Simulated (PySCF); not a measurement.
PySCF input file for ammonia (H₃N), SMILES N, PBE/def2-TZVPD. Coordinates come from a PBE0-D3(BJ)/def2-TZVPD optimisation.

```python
import numpy as np
from pyscf import gto, scf, dft, lo
from pyscf.data import radii
from pyscf.prop.polarizability import rks as pol

mol = gto.M(
    atom='''
    N    -0.00000000   -0.00000000    0.11369221
    H    -0.81372635   -0.46980513   -0.26528183
    H     0.00000000    0.93961025   -0.26528183
    H     0.81372635   -0.46980512   -0.26528182
    ''',
    basis='def2-TZVPD',
    charge=0,
    spin=0,
    symmetry=True,
    max_memory=1600,
    verbose=4,
)
mf = dft.RKS(mol, xc='pbe').density_fit(auxbasis='def2-universal-jkfit')
mf.grids.level = 3
mf.conv_tol = 1e-10
mf.max_cycle = 100
mf.kernel()
mf.analyze()

# [left out here: the lines that compute and print the populations, bond orders and multipoles]
```

It prints:

```
PySCF version 2.14.0

[INPUT] verbose = 4
[INPUT] num. atoms = 4
[INPUT] num. electrons = 10
[INPUT] charge = 0
[INPUT] spin (= nelec alpha-beta = 2S) = 0
[INPUT] symmetry True subgroup None
[INPUT] Mole.unit = angstrom
[INPUT] Symbol           X                Y                Z      unit          X                Y                Z       unit  Magmom
[INPUT]  1 N      0.000000000000   0.000000000000   0.113692210000 AA    0.000000000000   0.000000000000   0.214847139397 Bohr   0.0
[INPUT]  2 H     -0.813726350000  -0.469805130000  -0.265281830000 AA   -1.537719941842  -0.887803027616  -0.501310004523 Bohr   0.0
[INPUT]  3 H      0.000000000000   0.939610250000  -0.265281830000 AA    0.000000000000   1.775606036334  -0.501310004523 Bohr   0.0
[INPUT]  4 H      0.813726350000  -0.469805120000  -0.265281820000 AA    1.537719941842  -0.887803008718  -0.501309985626 Bohr   0.0

nuclear repulsion = 11.9438715125686
point group symmetry = C3v, use subgroup Cs
symmetry origin: [ 0.00000000e+00 -1.11022302e-17 -1.88972612e-09]
symmetry axis x: [ 8.66025404e-01 -5.00000000e-01  9.18757798e-09]
symmetry axis y: [-7.95667582e-09  4.59378919e-09  1.00000000e+00]
symmetry axis z: [-5.00000000e-01 -8.66025404e-01  2.27657128e-16]
num. orbitals of irrep A' = 41
num. orbitals of irrep A" = 23
number of shells = 28
number of NR pGTOs = 85
number of NR cGTOs = 64
basis = def2-TZVPD
ecp = {}


******** <class 'pyscf.df.df_jk.DFSymAdaptedRKS'> ********
method = DFSymAdaptedRKS
initial guess = minao
damping factor = 0
level_shift factor = 0
DIIS = <class 'pyscf.scf.diis.CDIIS'>
diis_start_cycle = 1
diis_space = 8
diis_damp = 0
SCF conv_tol = 1e-10
SCF conv_tol_grad = None
SCF max_cycles = 100
direct_scf = False
XC library pyscf.dft.libxc version 7.1.2
    S. Lehtola, C. Steigemann, M. J. T. Oliveira, and M. A. L. Marques,  SoftwareX 7, 1–5 (2018)
XC functionals = pbe
    J. P. Perdew, K. Burke, and M. Ernzerhof,  Phys. Rev. Lett. 77, 3865 (1996)
    J. P. Perdew, K. Burke, and M. Ernzerhof,  Phys. Rev. Lett. 78, 1396 (1997)
    J. P. Perdew, K. Burke, and M. Ernzerhof,  Phys. Rev. Lett. 77, 3865 (1996)
    J. P. Perdew, K. Burke, and M. Ernzerhof,  Phys. Rev. Lett. 78, 1396 (1997)
radial grids:
    Treutler-Ahlrichs [JCP 102, 346 (1995); DOI:10.1063/1.469408] (M4) radial grids

becke partition: Becke, JCP 88, 2547 (1988); DOI:10.1063/1.454033
pruning grids: <function nwchem_prune>
grids dens level: 3
symmetrized grids: True
atomic radii adjust function: <function treutler_atomic_radii_adjust>
small_rho_cutoff = 0
Freeze 0 electrons in irreps []
    10 free electrons in irreps A' A"
Set gradient conv threshold to 1e-05
Initial guess from minao.
tot grids = 43328
init E= -56.4041175058823
HOMO (A') = -0.321583017565935  LUMO (A') = -0.0249913526577465  gap/eV = 8.07067
cycle= 1 E= -56.4609432920559  delta_E= -0.0568  |g|= 0.471  |ddm|= 1.13
HOMO (A') = -0.107708133130078  LUMO (A') = 0.00909471452353827  gap/eV = 3.17837
cycle= 2 E= -56.3143366600176  delta_E= 0.147  |g|= 0.924  |ddm|= 0.703
HOMO (A') = -0.229718416820067  LUMO (A') = -0.0125929882628313  gap/eV = 5.90828
cycle= 3 E= -56.5103303018053  delta_E= -0.196  |g|= 0.0187  |ddm|= 0.489
HOMO (A') = -0.22516641359503  LUMO (A') = -0.0109443805296081  gap/eV = 5.82928
cycle= 4 E= -56.510412914576  delta_E= -8.26e-05  |g|= 0.00571  |ddm|= 0.016
HOMO (A') = -0.225116998830174  LUMO (A') = -0.0113511913781998  gap/eV = 5.81686
cycle= 5 E= -56.5104198361681  delta_E= -6.92e-06  |g|= 0.000652  |ddm|= 0.00384
HOMO (A') = -0.225286071675868  LUMO (A') = -0.0114209155590466  gap/eV = 5.81957
cycle= 6 E= -56.5104199443445  delta_E= -1.08e-07  |g|= 3.45e-05  |ddm|= 0.000542
HOMO (A') = -0.22528037568356  LUMO (A') = -0.0114208857740721  gap/eV = 5.81941
cycle= 7 E= -56.5104199446645  delta_E= -3.2e-10  |g|= 8.58e-07  |ddm|= 3.93e-05
HOMO (A') = -0.225280040190619  LUMO (A') = -0.0114208251977068  gap/eV = 5.81941
cycle= 8 E= -56.5104199446646  delta_E= -1.42e-13  |g|= 1.39e-07  |ddm|= 1.45e-06
HOMO (A') = -0.225280124168751  LUMO (A') = -0.0114208418678956  gap/eV = 5.81941
Extra cycle  E= -56.5104199446643  delta_E= 3.84e-13  |g|= 2.73e-07  |ddm|= 2.24e-07
converged SCF energy = -56.5104199446643
**** SCF Summaries ****
Total Energy =                         -56.510419944664264
Nuclear Repulsion Energy =              11.943871512568567
One-electron Energy =                  -99.639265520962937
Two-electron Energy =                   31.184974063730110
Two-electron Coulomb Energy =           39.132542950560634
DFT Exchange-Correlation Energy =       -7.947568886830523
HOMO-LUMO gap [eV] =                     5.819407484648742
Wave-function symmetry = A'
occupancy for each irrep:     A'   A"
                               4    1
**** MO energy ****
MO #1 (A' #1), energy= -13.9622371793415 occ= 2
MO #2 (A' #2), energy= -0.777929799420011 occ= 2
MO #3 (A' #3), energy= -0.415120983793695 occ= 2
MO #4 (A" #1), energy= -0.415120868869077 occ= 2
MO #5 (A' #4), energy= -0.225280124168751 occ= 2
MO #6 (A' #5), energy= -0.0114208418678956 occ= 0
MO #7 (A" #2), energy= 0.0693667574071146 occ= 0
MO #8 (A' #6), energy= 0.0693667675637251 occ= 0
MO #9 (A' #7), energy= 0.117254636273543 occ= 0
MO #10 (A' #8), energy= 0.127296935641207 occ= 0
MO #11 (A" #3), energy= 0.127297453573711 occ= 0
MO #12 (A' #9), energy= 0.163755229969968 occ= 0
MO #13 (A' #10), energy= 0.17228294371565 occ= 0
MO #14 (A" #4), energy= 0.172282987998177 occ= 0
MO #15 (A' #11), energy= 0.240435296453256 occ= 0
MO #16 (A' #12), energy= 0.284049758156144 occ= 0
MO #17 (A" #5), energy= 0.284049768852923 occ= 0
MO #18 (A" #6), energy= 0.29474363991463 occ= 0
MO #19 (A' #13), energy= 0.367366922653545 occ= 0
MO #20 (A" #7), energy= 0.367366925899983 occ= 0
MO #21 (A' #14), energy= 0.397352445003416 occ= 0
MO #22 (A' #15), energy= 0.432560282831975 occ= 0
MO #23 (A" #8), energy= 0.432560410459778 occ= 0
MO #24 (A' #16), energy= 0.545753979780461 occ= 0
MO #25 (A' #17), energy= 0.584218155551684 occ= 0
MO #26 (A" #9), energy= 0.596581598932211 occ= 0
MO #27 (A' #18), energy= 0.596581627591832 occ= 0
MO #28 (A" #10), energy= 0.715513694308216 occ= 0
MO #29 (A' #19), energy= 0.71551377170341 occ= 0
MO #30 (A' #20), energy= 0.812094525150677 occ= 0
MO #31 (A' #21), energy= 1.22353506284118 occ= 0
MO #32 (A" #11), energy= 1.22353582648475 occ= 0
MO #33 (A' #22), energy= 1.30394681024981 occ= 0
MO #34 (A" #12), energy= 1.33850833692173 occ= 0
MO #35 (A' #23), energy= 1.33850878672724 occ= 0
MO #36 (A" #13), energy= 1.61138926622424 occ= 0
MO #37 (A" #14), energy= 1.75747595914264 occ= 0
MO #38 (A' #24), energy= 1.75747633284056 occ= 0
MO #39 (A' #25), energy= 1.90197238348918 occ= 0
MO #40 (A' #26), energy= 2.03340653722988 occ= 0
MO #41 (A' #27), energy= 2.10684150348084 occ= 0
MO #42 (A" #15), energy= 2.10684176743071 occ= 0
MO #43 (A' #28), energy= 2.34496077012314 occ= 0
MO #44 (A' #29), energy= 2.34905063666153 occ= 0
MO #45 (A" #16), energy= 2.34905095574663 occ= 0
MO #46 (A" #17), energy= 2.63317959029736 occ= 0
MO #47 (A' #30), energy= 2.63317996726995 occ= 0
MO #48 (A' #31), energy= 2.66496368590187 occ= 0
MO #49 (A' #32), energy= 2.9995125141022 occ= 0
MO #50 (A' #33), energy= 3.20755946733624 occ= 0
MO #51 (A" #18), energy= 3.20756090972426 occ= 0
MO #52 (A' #34), energy= 3.95019224321136 occ= 0
MO #53 (A" #19), energy= 4.22989465608394 occ= 0
MO #54 (A' #35), energy= 4.22989466360578 occ= 0
MO #55 (A" #20), energy= 4.3336021151987 occ= 0
MO #56 (A' #36), energy= 4.65608949462501 occ= 0
MO #57 (A' #37), energy= 4.66494808850077 occ= 0
MO #58 (A" #21), energy= 4.66494887353782 occ= 0
MO #59 (A' #38), energy= 4.82320408411814 occ= 0
MO #60 (A" #22), energy= 4.82320452347795 occ= 0
MO #61 (A' #39), energy= 5.3265286093272 occ= 0
MO #62 (A" #23), energy= 5.32652868534756 occ= 0
MO #63 (A' #40), energy= 5.71731381316208 occ= 0
MO #64 (A' #41), energy= 31.5864099376824 occ= 0
 ** Mulliken pop on meta-lowdin orthogonal AOs  **
 ** Mulliken pop  **
pop of  0 N 1s            1.99989
pop of  0 N 2s            1.38977
pop of  0 N 3s            0.00448
pop of  0 N 4s            0.00140
pop of  0 N 5s            0.00011
pop of  0 N 6s            0.00002
pop of  0 N 2px           1.22777
pop of  0 N 2py           1.22777
pop of  0 N 2pz           1.76511
pop of  0 N 3px           0.00166
pop of  0 N 3py           0.00166
pop of  0 N 3pz           0.01676
pop of  0 N 4px           0.00006
pop of  0 N 4py           0.00006
pop of  0 N 4pz           0.00170
pop of  0 N 3dxy          0.00030
pop of  0 N 3dyz          0.00297
pop of  0 N 3dz^2         0.00415
pop of  0 N 3dxz          0.00297
pop of  0 N 3dx2-y2       0.00030
pop of  0 N 4dxy          0.00025
pop of  0 N 4dyz          0.00004
pop of  0 N 4dz^2         0.00062
pop of  0 N 4dxz          0.00004
pop of  0 N 4dx2-y2       0.00025
pop of  0 N 5dxy          0.00030
pop of  0 N 5dyz          0.00003
pop of  0 N 5dz^2         0.00016
pop of  0 N 5dxz          0.00003
pop of  0 N 5dx2-y2       0.00030
pop of  0 N 4f-3          0.00085
pop of  0 N 4f-2          0.00003
pop of  0 N 4f-1          0.00007
pop of  0 N 4f+0          0.00068
pop of  0 N 4f+1          0.00007
pop of  0 N 4f+2          0.00003
pop of  0 N 4f+3          0.00000
pop of  1 H 1s            0.76172
pop of  1 H 2s            0.00435
pop of  1 H 3s            0.00365
pop of  1 H 2px           0.00070
pop of  1 H 2py           0.00025
pop of  1 H 2pz           0.00710
pop of  1 H 3px           0.00018
pop of  1 H 3py           0.00037
pop of  1 H 3pz           0.00413
pop of  2 H 1s            0.76172
pop of  2 H 2s            0.00435
pop of  2 H 3s            0.00365
pop of  2 H 2px           0.00002
pop of  2 H 2py           0.00093
pop of  2 H 2pz           0.00710
pop of  2 H 3px           0.00046
pop of  2 H 3py           0.00009
pop of  2 H 3pz           0.00413
pop of  3 H 1s            0.76172
pop of  3 H 2s            0.00435
pop of  3 H 3s            0.00365
pop of  3 H 2px           0.00070
pop of  3 H 2py           0.00025
pop of  3 H 2pz           0.00710
pop of  3 H 3px           0.00018
pop of  3 H 3py           0.00037
pop of  3 H 3pz           0.00413
 [note: PySCF takes these on meta-Lowdin orbitals]
 ** Mulliken atomic charges  **
charge of    0N =     -0.65265
charge of    1H =      0.21755
charge of    2H =      0.21755
charge of    3H =      0.21755
Dipole moment(X, Y, Z, Debye): -0.00000,  0.00000, -1.46227
Mulliken charges [-0.5707  0.1902  0.1902  0.1902] spin [0. 0. 0. 0.]
lowdin charges [ 0.0096 -0.0032 -0.0032 -0.0032] spin [0. 0. 0. 0.]
meta_lowdin charges [-0.6526  0.2175  0.2175  0.2175] spin [0. 0. 0. 0.]
IAO charges [-0.7805  0.2602  0.2602  0.2602] spin [0. 0. 0. 0.]
bond order N1-H2: Mayer 1.010, Wiberg (Lowdin) 1.190
bond order N1-H3: Mayer 1.010, Wiberg (Lowdin) 1.190
bond order H2-H3: Mayer 0.027, Wiberg (Lowdin) 0.146
bond order N1-H4: Mayer 1.010, Wiberg (Lowdin) 1.190
bond order H2-H4: Mayer 0.027, Wiberg (Lowdin) 0.146
bond order H3-H4: Mayer 0.027, Wiberg (Lowdin) 0.146
dipole / D [-0.      0.     -1.4623] traceless quadrupole (Buckingham) / D A [[ 1.5256 -0.      0.    ]
 [-0.      1.5256 -0.    ]
 [ 0.     -0.     -3.0512]]
ESP charges [-0.8555  0.2863  0.283   0.2863]
Isotropic polarizability 14.7610988513
Polarizability anisotropy 1.93731862674
```

The calculation finished and met its thresholds.
